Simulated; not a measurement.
With LDA (plane waves, PAW), MgSiN₂ in the orthorhombic phase (Pna2_1; N on 4a, N on 4a, Si on 4a, Mg on 4a) relaxes to a = 5.236 Å, b = 6.409 Å, c = 4.951 Å. Si has 4 nearest neighbours from 1.73 Å (tetrahedral); Mg has 4 nearest neighbours from 2.05 Å (tetrahedral). Against the elements it lies at -1.46 eV/atom, with no fitted shifts.

It is gapped at this level: 4.33 eV (indirect). Electrons at the band edge weigh 0.38 mₑ (isotropic).

The bulk modulus is 187 GPa. The elastic constants imply a Debye temperature near 880 K. Born charges are N -2.56 to -2.53, Si +3.12, Mg +1.96 e. The phonon dispersion is stable (no imaginary branch). Without the LO–TO term the highest mode at Γ lies at 963 cm^-1.

Measured, for comparison: gap (eV) 5.60 [soft X-ray absorption and emission; room temperature; as given in Dangqi Fang, Journal of Applied Physics (2021), arXiv:2108.07545] against 4.33. The calculation is for a static lattice.

Symmetry was held in the LDA relaxation. The references are the lowest solids computed at this level, not always the standard phases (solids in place of the gases).

Potentials: the later of the program's two PAW sets.
